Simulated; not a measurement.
**NH₄+ (singlet): trial inputs and their diagnosis at scale of all distances = 1.283**

3 inputs are run for NH₄+ (singlet) as typed; the log has to tell whether the result can be used and what must change.

Computed with an electronic-structure code, Gaussian basis. Level: the settings change from run to run.

14 further runs of the same task are left out: 1 for a mislabelled method, 1 for a known fault of the program, 10 that didn't finish, 2 set aside as unsound or not needed.

## Step 1: The system

The geometry derives from a PBE0/def2-TZVP stationary point (not a proven minimum). All distances are scaled together.

5 atoms, charge 1, spin multiplicity 1.

Atoms are counted from 1 here; the program's logs count them from 0.

Bond lengths: N1–H2 1.313 Å, N1–H3 1.313 Å, N1–H4 1.313 Å, N1–H5 1.313 Å. Angles: H2–N1–H3 109.5°, H2–N1–H4 109.5°, H2–N1–H5 109.5°, H3–N1–H4 109.5°, H3–N1–H5 109.5°, H4–N1–H5 109.5°.

As a file:

```xyz
5

N     0.0000    0.0000    0.0000
H     0.7574    0.7599    0.7572
H    -0.7607   -0.7547    0.7591
H    -0.7557    0.7565   -0.7624
H     0.7590   -0.7617   -0.7539
```

## Step 2: Attempt 1

in.yaml reads:

```yaml
crystal:
  periodic: [false, false, false]
  atoms:
    - {symbol: N, position_ang: [0.000000, 0.000000, 0.000000]}
    - {symbol: H, position_ang: [0.757410, 0.759924, 0.757244]}
    - {symbol: H, position_ang: [-0.760718, -0.754720, 0.759131]}
    - {symbol: H, position_ang: [-0.755665, 0.756454, -0.762444]}
    - {symbol: H, position_ang: [0.758973, -0.761658, -0.753931]}
basis:
  gaussian: {orbitals: def2-SVP}
total_charge: 1
correlation: {method: sc_nevpt2, electrons: valence, active_space: {window: {electrons: 4, orbitals: 2}, states: [{multiplicity: 1, weights: [1, 1, 1]}], root: 0}}
scf: {lower_state_search: off}
```

Command:

```
dft run in.yaml --threads 1 --pin off --events-out ev --progress --plain --max-ram 2393MiB
```

Log:

```text
Functional definition: HF
  name "HF"
  cite "Fock, Z. Phys. 61, 126 (1930) doi:10.1007/BF01340294"
  parent pbe
  exchange = exact_x
  correlation = 0
these checks for a lower state are left out or cut short: stability, starts, cluster_reference, orbital_swaps, neighbouring_geometries, increment
651 factors; integrals over basis functions are off by at most 2.4e-7 eV
mean field evaluation 1: about -1527.7206 eV, gradient 4.7e1 eV
mean field evaluation 2: about -1527.7204 eV, gradient 4.7e1 eV
mean field evaluation 4: about -1532.5884 eV, gradient 1.6e0 eV
mean field evaluation 8: about -1532.5988 eV, gradient 1.9e-4 eV
mean field -1532.59881513 eV, -56.3219676233 hartree, gradient 6.0e-7 eV, S^2 0.000000; 0 other end points of the search recorded, 0 dependent functions left out
reference -1532.59881513 eV, -56.3219676233 hartree; 5, 5 occupied and 29, 29 virtual orbitals, 651 factors
Error: 3 states are sought, and the space of determinants holds 1 states of this symmetry and spin
```

Wall time 0.15 s (1 thread of Intel Xeon Platinum 8375C at 2.90GHz, shared host).

**Diagnosis.** The run stopped with an error. It says: «3 states are sought, and the space of determinants holds 1 states of this symmetry and spin». Cure: ask for fewer states or enlarge the space.

## Step 3: Attempt 2

in.yaml reads:

```yaml
crystal:
  periodic: [false, false, false]
  atoms:
    - {symbol: N, position_ang: [0.000000, 0.000000, 0.000000]}
    - {symbol: H, position_ang: [0.757410, 0.759924, 0.757244]}
    - {symbol: H, position_ang: [-0.760718, -0.754720, 0.759131]}
    - {symbol: H, position_ang: [-0.755665, 0.756454, -0.762444]}
    - {symbol: H, position_ang: [0.758973, -0.761658, -0.753931]}
basis:
  gaussian: {orbitals: cc-pVDZ}
total_charge: 1
magnetization: {spin_polarized: false}
hamiltonian: {xc: hf}
accuracy: high
frozen_core: true
output: {orbitals: {seedname: orbitals}}
```

Launched as before.

Log:

```text
Error: YAML parse error: error: line 15 column 1: unknown field `frozen_core`, expected one of crystal, accuracy, basis, kpoints, hamiltonian, magnetization, projection, total_charge, correlation, batch, efield, external_charges, scf, relax, neb, saddle, md, ramp, phonons, dielectric, real_time, elastic, magnetic_configurations, gw, evaluate, workflow, output, checkpoint, execution
  --> <input>:15:1
   |
13 | hamiltonian: {xc: hf}
14 | accuracy: high
15 | frozen_core: true
   | ^ unknown field `frozen_core`, expected one of crystal, accuracy, basis, kpoints, hamiltonian, magnetization, projection, total_charge, correlation, batch, efield, external_charges, scf, relax, neb, saddle, md, ramp, phonons, dielectric, real_time, elastic, magnetic_configurations, gw, evaluate, workflow, output, checkpoint, execution
16 | output: {orbitals: {seedname: orbitals}}
   |
```

It took 0.03 s on 1 thread of Intel Xeon Platinum 8375C at 2.90GHz, shared host.

**Diagnosis.** The run was refused. The input holds a key that the program doesn't read here. Cure: remove it or spell it as the reference does.

## Step 4: Attempt 3

in.yaml reads:

```yaml
crystal:
  periodic: [false, false, false]
  atoms:
    - {symbol: N, position_ang: [0.000000, 0.000000, 0.000000]}
    - {symbol: H, position_ang: [0.757410, 0.759924, 0.757244]}
    - {symbol: H, position_ang: [-0.760718, -0.754720, 0.759131]}
    - {symbol: H, position_ang: [-0.755665, 0.756454, -0.762444]}
    - {symbol: H, position_ang: [0.758973, -0.761658, -0.753931]}
basis:
  gaussian: {orbitals: cc-pVDZ}
total_charge: 1
magnetization: {spin_polarized: false}
hamiltonian: {xc: {name: r2SCAN}}
correlation: {method: mrci, electrons: all}
```

The command is unchanged.

Log:

```text
Error: YAML parse error: error: line 14 column 23: unknown variant `mrci`, expected one of mp2, rpa, ccsd, ccsd_t, bccd, bccd_t, ccsdt, ccsdt_q, ccsdt_q_b, ccsdtq, fci, sc_nevpt2, fic_nevpt4_sd, fic_mrcisd_q, fic_mrcisd_q_relaxed
  --> <input>:14:23
   |
12 | magnetization: {spin_polarized: false}
13 | hamiltonian: {xc: {name: r2SCAN}}
14 | correlation: {method: mrci, electrons: all}
   |                       ^ unknown variant `mrci`, expected one of mp2, rpa, ccsd, ccsd_t, bccd, bccd_t, ccsdt, ccsdt_q, ccsdt_q_b, ccsdtq, fci, sc_nevpt2, fic_nevpt4_sd, fic_mrcisd_q, fic_mrcisd_q_relaxed
```

Wall time 0.03 s (1 thread of Intel Xeon Platinum 8375C at 2.90GHz, shared host).

**Diagnosis.** The run was refused. The method's name isn't one that the program knows. Cure: name one from the list in the message.

## Step 5: Summary

| attempt | level | ended | cause | time |
| --- | --- | --- | --- | --- |
| 1 | NEVPT2(4,2)/def2-SVP | stopped by an error | 3 states are sought, and the space of determinants holds 1 states of this symmetry and spin | 0.15 s |
| 2 | HF/cc-pVDZ | refused | the input holds a key that the program doesn't read here | 0.03 s |
| 3 | 'mrci'/cc-pVDZ | refused | the method's name isn't one that the program knows | 0.03 s |

1 stopped by an error, 2 refused.
